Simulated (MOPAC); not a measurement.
Job for MOPAC: PM7 on CH6Si (SMILES C[SiH3]).

```
PM7 1SCF PRECISE CHARGE=0 THREADS=1
CH6Si

C      0.75075208 1    -1.12211941 1     3.23764206 1
Si    -0.24961954 1     0.43908871 1     3.52048417 1
H      1.71155339 1    -1.06620195 1     3.75254409 1
H      0.94455328 1    -1.27224041 1     2.17437793 1
H      0.21780961 1    -1.99817059 1     3.61165887 1
H     -0.51222285 1     0.63482867 1     4.96743741 1
H     -1.55444208 1     0.35870361 1     2.81907479 1
H      0.47766457 1     1.62782090 1     3.01324090 1
```

Program output:

```
*******************************************************************************
 **                                                                           **
 **                              MOPAC v23.2.5                                **
 **                                                                           **
 *******************************************************************************
 ** MOPAC's Digital Object Identifier: https://doi.org/10.5281/zenodo.6511958 **
 **                                                                           **
 ** Please cite the open-source release paper for use of this MOPAC version:  **
 ** J. E. Moussa and J. J. P. Stewart (2026)                                  **
 ** MOPAC: An open-source semiempirical molecular orbital program             **
 ** J. Open Source Softw., 11(119), 8025, https://doi.org/10.21105/joss.08025 **
 *******************************************************************************

                              PM7 CALCULATION RESULTS

 *******************************************************************************
 *  PM7        - The PM7 Hamiltonian to be used
 *
 *
 *
 *                 CHARGE ON SYSTEM = 0
 *
 *
 *
 *  PRECISE    - TIGHTER CRITERIA TO BE USED
 *  1SCF       - DO 1 SCF AND THEN STOP
 *  THREADS=1  - MULTI-THREADING NOT USED
 *  T=         - A TIME OF 172800.0 SECONDS REQUESTED
 *  DUMP=N     - RESTART FILE WRITTEN EVERY 7200.0 SECONDS REQUESTED
 *******************************************************************************
PM7 1SCF PRECISE CHARGE=0 THREADS=1
 CH6Si

   ATOM   CHEMICAL          X               Y               Z
  NUMBER   SYMBOL      (ANGSTROMS)     (ANGSTROMS)     (ANGSTROMS)

     1       C          0.75075208  *  -1.12211941  *   3.23764206  *
     2      Si         -0.24961954  *   0.43908871  *   3.52048417  *
     3       H          1.71155339  *  -1.06620195  *   3.75254409  *
     4       H          0.94455328  *  -1.27224041  *   2.17437793  *
     5       H          0.21780961  *  -1.99817059  *   3.61165887  *
     6       H         -0.51222285  *   0.63482867  *   4.96743741  *
     7       H         -1.55444208  *   0.35870361  *   2.81907479  *
     8       H          0.47766457  *   1.62782090  *   3.01324090  *



          CARTESIAN COORDINATES

    NO.       ATOM           X           Y           Z

     1         C          0.7508     -1.1221      3.2376
     2        Si         -0.2496      0.4391      3.5205
     3         H          1.7116     -1.0662      3.7525
     4         H          0.9446     -1.2722      2.1744
     5         H          0.2178     -1.9982      3.6117
     6         H         -0.5122      0.6348      4.9674
     7         H         -1.5544      0.3587      2.8191
     8         H          0.4777      1.6278      3.0132

 General Reference for PM7:
 "Optimization of Parameters for Semiempirical Methods VI: More Modifications to the
 NDDO Approximations and Re-optimization of Parameters", J. J. P. Stewart, J. Mol. Mod., 1:32, 19 (2013)
 https://link.springer.com/article/10.1007/s00894-012-1667-x

           Empirical Formula: C H6 Si  =     8 atoms



      MOLECULAR POINT GROUP   :   C3v


      RHF CALCULATION, NO. OF DOUBLY OCCUPIED LEVELS = 7


 -------------------------------------------------------------------------------
 PM7 1SCF PRECISE CHARGE=0 THREADS=1
 CH6Si



     1SCF WAS SPECIFIED, SO BFGS WAS NOT USED
     SCF FIELD WAS ACHIEVED


                              PM7 CALCULATION
                                                       MOPAC v23.2.5 Linux




          FINAL HEAT OF FORMATION =         -4.94414 KCAL/MOL =     -20.68629 KJ/MOL


          COSMO AREA              =         96.01 SQUARE ANGSTROMS
          COSMO VOLUME            =         83.00 CUBIC ANGSTROMS

          IONIZATION POTENTIAL    =         11.760144 EV
          HOMO LUMO ENERGIES (EV) =        -11.760  1.841
          NO. OF FILLED LEVELS    =          7
          MOLECULAR WEIGHT        =         46.1439         POINT GROUP:  C3v

          MOLECULAR DIMENSIONS (Angstroms)

            Atom       Atom       Distance
            H     8    H     5     3.68422
            H     4    H     6     3.43752
            H     3    H     7     3.31550


          SCF CALCULATIONS        =          1





   ATOM   CHEMICAL          X               Y               Z
  NUMBER   SYMBOL      (ANGSTROMS)     (ANGSTROMS)     (ANGSTROMS)

     1       C          0.75075208  *  -1.12211941  *   3.23764206  *
     2      Si         -0.24961954  *   0.43908871  *   3.52048417  *
     3       H          1.71155339  *  -1.06620195  *   3.75254409  *
     4       H          0.94455328  *  -1.27224041  *   2.17437793  *
     5       H          0.21780961  *  -1.99817059  *   3.61165887  *
     6       H         -0.51222285  *   0.63482867  *   4.96743741  *
     7       H         -1.55444208  *   0.35870361  *   2.81907479  *
     8       H          0.47766457  *   1.62782090  *   3.01324090  *

                             CARTESIAN COORDINATES

   1    C        0.750752080    -1.122119410     3.237642060
   2   Si       -0.249619540     0.439088710     3.520484170
   3    H        1.711553390    -1.066201950     3.752544090
   4    H        0.944553280    -1.272240410     2.174377930
   5    H        0.217809610    -1.998170590     3.611658870
   6    H       -0.512222850     0.634828670     4.967437410
   7    H       -1.554442080     0.358703610     2.819074790
   8    H        0.477664570     1.627820900     3.013240900


           Empirical Formula: C H6 Si  =     8 atoms



      MOLECULAR POINT GROUP   :   C3v


                  EIGENVALUES
 -25.43232 -17.04999 -14.24691 -14.24230 -12.09617 -12.09115 -11.76014   1.84069
   2.61234   2.61763   5.76355   5.76680   7.01384   8.11990  21.26986  21.27212
  22.09549  22.09746  22.53318


              NET ATOMIC CHARGES AND DIPOLE CONTRIBUTIONS

  ATOM NO.   TYPE          CHARGE      No. of ELECS.   s-Pop       p-Pop       d-Pop
    1          C          -0.638625        4.6386     1.04845     3.59018
    2         Si           0.050382        3.9496     0.90330     2.90734     0.13898
    3          H           0.169956        0.8300     0.83004
    4          H           0.169911        0.8301     0.83009
    5          H           0.170005        0.8300     0.82999
    6          H           0.026138        0.9739     0.97386
    7          H           0.026164        0.9738     0.97384
    8          H           0.026069        0.9739     0.97393
 DIPOLE           X         Y         Z       TOTAL
 POINT-CHG.    -0.217     0.337     0.063     0.406
 HYBRID         0.484    -0.750    -0.137     0.903
 SUM            0.267    -0.414    -0.075     0.498


          ATOMIC ORBITAL ELECTRON POPULATIONS

     Atom    s        px        py        pz      x^2-y^2     xz        z^2       yz        xy
    1  C   1.04845   1.19487   1.21117   1.18414
    2 Si   0.90330   0.97829   0.90100   1.02805   0.03306   0.02156   0.03232   0.01874   0.03330
    3  H   0.83004
    4  H   0.83009
    5  H   0.82999
    6  H   0.97386
    7  H   0.97384
    8  H   0.97393

 **********************
 *                    *
 * JOB ENDED NORMALLY *
 *                    *
 **********************




 == MOPAC DONE ==
```

The run finished.

Cost: around 0.03 core-seconds (rough).
